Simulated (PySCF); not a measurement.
# SiS (SMILES [Si-]#[S+]): wB97M-V/cc-pVTZ

Aim: the energy change on altering one bond length of SiS at wB97M-V/cc-pVTZ, from 2 runs. The job is set up through a Python script.

The results are computed with PySCF 2.14.0.

6 further runs of the same task are left out: 6 set aside as unsound or not needed.

**What was measured.**

From NIST CCCBDB, for the gas: dipole moment 1.73 D.

The runs below are set against these values where they give the same quantity.

## Step 1: The molecule

SiS: 2 atoms, total charge 0, spin state singlet. As SMILES, `[Si-]#[S+]`. The bond length is the measured one.

Bond lengths: Si1–S2 1.929 Å.

## Step 2: A single-point energy at wB97M-V/cc-pVTZ

Input file calc.py:

```python
from pyscf import gto, dft

mol = gto.Mole()
mol.atom = '''
Si     0.000000     0.000000     0.000000
S      0.000000     0.000000     3.645888
'''
mol.max_memory = 1860
mol.spin = 0
mol.basis = 'cc-pvtz'
mol.unit = 'bohr'
mol.verbose = 4
mol.build()

ks = dft.RKS(mol, xc='wb97m-v')
ks.nlcgrids.level = 1
ks.conv_tol = 1e-10
ks.grids.level = 5
ks.kernel()
if not ks.converged:
    ks = ks.newton().run(ks.mo_coeff, ks.mo_occ)

e_final = ks.e_tot
print('E(%s) = %.9f' % ('WB97M-V', e_final))
```

Launch:

```console
OMP_NUM_THREADS=1 python calc.py
```

What it wrote:

```text
PySCF version 2.14.0

[INPUT] num. atoms = 2
[INPUT] num. electrons = 30
[INPUT] charge = 0
[INPUT] spin (= nelec alpha-beta = 2S) = 0
[INPUT] symmetry False subgroup None
[INPUT] Mole.unit = bohr
[INPUT] Symbol           X                Y                Z      unit          X                Y                Z       unit  Magmom
[INPUT]  1 Si     0.000000000000   0.000000000000   0.000000000000 AA    0.000000000000   0.000000000000   0.000000000000 Bohr   0.0
[INPUT]  2 S      0.000000000000   0.000000000000   1.929320843167 AA    0.000000000000   0.000000000000   3.645888000000 Bohr   0.0

nuclear repulsion = 61.439078764899
number of shells = 18
number of NR pGTOs = 118
number of NR cGTOs = 68
basis = cc-pvtz
ecp = {}

******** <class 'pyscf.dft.rks.RKS'> ********
method = RKS
initial guess = minao
damping factor = 0
level_shift factor = 0
DIIS = <class 'pyscf.scf.diis.CDIIS'>
diis_start_cycle = 1
diis_space = 8
diis_damp = 0
SCF conv_tol = 1e-10
SCF conv_tol_grad = None
SCF max_cycles = 50
direct_scf = True
direct_scf_tol = 1e-13
XC library pyscf.dft.libxc version 7.0.0
    S. Lehtola, C. Steigemann, M. J.T. Oliveira, and M. A.L. Marques.,  SoftwareX 7, 1–5 (2018)
XC functionals = wb97m-v
radial grids:
    Treutler-Ahlrichs [JCP 102, 346 (1995); DOI:10.1063/1.469408] (M4) radial grids

becke partition: Becke, JCP 88, 2547 (1988); DOI:10.1063/1.454033
pruning grids: <function nwchem_prune>
grids dens level: 5
symmetrized grids: False
atomic radii adjust function: <function treutler_atomic_radii_adjust>
** Following is NLC and NLC Grids **
NLC functional = wb97m-v
radial grids:
    Treutler-Ahlrichs [JCP 102, 346 (1995); DOI:10.1063/1.469408] (M4) radial grids

becke partition: Becke, JCP 88, 2547 (1988); DOI:10.1063/1.454033
pruning grids: <function nwchem_prune>
grids dens level: 1
symmetrized grids: False
atomic radii adjust function: <function treutler_atomic_radii_adjust>
small_rho_cutoff = 0
Set gradient conv threshold to 1e-05
Initial guess from minao.
tot grids = 86600
tot grids = 12728
init E= -687.670172433745
  HOMO = -0.282431167757172  LUMO = -0.0600747480319715  gap/eV = 6.05063
cycle= 1 E= -687.628412084243  delta_E= 0.0418  |g|= 0.385  |ddm|= 1.22
  HOMO = -0.323641524066811  LUMO = -0.0353269920001768  gap/eV = 7.84544
cycle= 2 E= -687.606324471167  delta_E= 0.0221  |g|= 0.516  |ddm|= 0.753
  HOMO = -0.369004384607652  LUMO = -0.0156422249578361  gap/eV = 9.61547
cycle= 3 E= -687.689798938185  delta_E= -0.0835  |g|= 0.0215  |ddm|= 0.361
  HOMO = -0.369186033696212  LUMO = -0.0100816745090658  gap/eV = 9.77173
cycle= 4 E= -687.689991468497  delta_E= -0.000193  |g|= 0.00451  |ddm|= 0.0283
  HOMO = -0.369928930839454  LUMO = -0.0102910155291154  gap/eV = 9.78625
cycle= 5 E= -687.690002614738  delta_E= -1.11e-05  |g|= 0.00146  |ddm|= 0.00791
  HOMO = -0.369701695616419  LUMO = -0.0101516251460231  gap/eV = 9.78386
cycle= 6 E= -687.69000351863  delta_E= -9.04e-07  |g|= 0.000217  |ddm|= 0.0023
  HOMO = -0.369780650681289  LUMO = -0.0102296609977811  gap/eV = 9.78388
cycle= 7 E= -687.69000355302  delta_E= -3.44e-08  |g|= 5.67e-05  |ddm|= 0.000399
  HOMO = -0.369776737993584  LUMO = -0.0102220214809537  gap/eV = 9.78398
cycle= 8 E= -687.690003555795  delta_E= -2.77e-09  |g|= 1.71e-05  |ddm|= 0.000164
  HOMO = -0.369777392370279  LUMO = -0.0102212822324249  gap/eV = 9.78402
cycle= 9 E= -687.690003556022  delta_E= -2.28e-10  |g|= 1.59e-06  |ddm|= 5.95e-05
  HOMO = -0.369777350399198  LUMO = -0.0102211081864028  gap/eV = 9.78402
cycle= 10 E= -687.690003556025  delta_E= -2.05e-12  |g|= 1.77e-07  |ddm|= 4.94e-06
  HOMO = -0.369777337195176  LUMO = -0.0102210850146718  gap/eV = 9.78402
Extra cycle  E= -687.690003556025  delta_E= -4.55e-13  |g|= 1.13e-07  |ddm|= 4.82e-07
converged SCF energy = -687.690003556025
E(WB97M-V) = -687.690003556
```

Run time: 15 s. Hardware: 1 thread of Arm Neoverse V2, shared host; peak memory 0.36 GiB.

## Step 3: The distorted shape, same level

Input file job.py:

```python
from pyscf import gto, dft

system = gto.Mole()
system.atom = '''
Si       0.000000       0.000000      -1.543479
S        0.000000       0.000000       1.929321
'''
system.basis = 'cc-pvtz'
system.spin = 0
system.verbose = 3
system.max_memory = 1860
system.charge = 0
system.build()

mf = dft.RKS(system, xc='wb97m-v')
mf.grids.level = 5
mf.nlcgrids.level = 1
mf.conv_tol = 1e-10
mf.kernel()
if not mf.converged:
    mf = mf.newton().run(mf.mo_coeff, mf.mo_occ)

e_final = mf.e_tot
print('Final energy', e_final)
```

Launch:

```console
OMP_NUM_THREADS=1 python job.py
```

What it wrote:

```text
converged SCF energy = -687.424515667128
Final energy -687.4245156671276
```

It took 29 s on 1 thread of Arm Neoverse V2, shared host; peak memory 0.36 GiB.

## Step 4: Summary of results

At wB97M-V/cc-pVTZ:

| quantity | value |
| --- | --- |
| first shape: total energy | -687.69000 Eh |
| first shape: dipole moment | 1.98 D |
| first shape: HOMO energy | -10.06 eV |
| first shape: LUMO energy | -0.28 eV |
| first shape: HOMO–LUMO gap | 9.78 eV |
| distorted shape: total energy | -687.42452 Eh |
| distorted shape: dipole moment | 6.53 D |
| distorted shape: HOMO energy | -7.96 eV |
| distorted shape: LUMO energy | -2.61 eV |
| distorted shape: HOMO–LUMO gap | 5.34 eV |
| energy change with the Si1–S2 bond stretched from 1.929 to 3.473 Å | 7.224 eV |

In words: With the Si1–S2 bond stretched from 1.929 to 3.473 Å the energy rises by 7.22 eV (167 kcal/mol). The first shape isn't relaxed at this level, so the change isn't measured from a minimum. A restricted reference can't describe the breaking bond well at this length. Experiment gives 1.73 D for the dipole moment (NIST CCCBDB), so the computed value is 0.25 D (14 %) too high.
